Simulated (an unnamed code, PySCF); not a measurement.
Molecule: pyridine, C5H5N, charge 0, multiplicity 1. 
Coordinates optimised at B3LYP-D3(BJ)/def2-TZVP (unnamed code):
```
C
H 1 1.0825
C 1 1.3880 2 120.72
H 3 1.0819 1 121.26 2 0.00
C 1 1.3880 2 120.72 3 180.00
H 5 1.0819 1 121.26 2 0.00
C 5 1.3902 6 120.25 1 -180.00
N 7 1.3330 5 123.50 6 180.00
C 8 1.3330 7 117.45 5 0.00
H 9 1.0850 8 116.19 7 -180.00
H 7 1.0850 8 116.19 9 -180.00
```
Unstable Hartree-Fock reference: c1ccncc1.

Quantity: enthalpy of formation at 298 K (from the atomisation energy, B3LYP-D3(BJ)/def2-TZVP harmonic zero-point and thermal terms from the unnamed code, and the atoms' enthalpies of formation in the G2/97 table; no spin-orbit terms, and no core term in the frozen-core levels), in kcal/mol. Correlated levels leave the core frozen unless marked. UHF or UKS for open shells. Spin-orbit coupling is left out. Non-relativistic. The coupled-cluster limit lacks core correlation, which all-electron functionals hold. Basis-set limits of correlation are two-point, X^-3; Hartree-Fock from the larger set. [CCSD(T)-MP2]/basis is that difference in the basis named.

Measured: 33.6 kcal/mol (G2/97 table in ASE (Curtiss et al.)); it holds spin-orbit and relativistic effects, which these rows lack, and core correlation, which the frozen-core levels lack. This is an older compilation, not checked against later work.

| level | program | enthalpy of formation at 298 K (kcal/mol) | error against measurement |
|---|---|---|---|
| BLYP/def2-TZVPD | unnamed code | 36.5 | 2.9 |
| PBE0-D3(BJ)/def2-TZVPD | unnamed code + dftd3 | 11.6 | -22.0 |
| PBE0/def2-TZVP | unnamed code | 17.2 | -16.4 |
| PBE0/def2-TZVPD | unnamed code | 16.9 | -16.7 |
| BHLYP-D4/def2-TZVPD | unnamed code + dftd4 | 73.4 | 39.8 |
| TPSSh-D3(BJ)/def2-TZVPD | PySCF + dftd3 | 27.5 | -6.1 |
| r2SCANh-D4/def2-TZVPD | unnamed code + dftd4 | 35.4 | 1.8 |
| B2GP-PLYP/def2-TZVPD | unnamed code | 45.4 | 11.8 |
| SCS-MP2/aug-cc-pVDZ | unnamed code | 106.6 | 73.0 |
| RI-MP2/CBS(cc-pVTZ,cc-pVQZ)+[CCSD(T)-MP2]/cc-pVTZ | unnamed code | 37.7 | 4.1 |
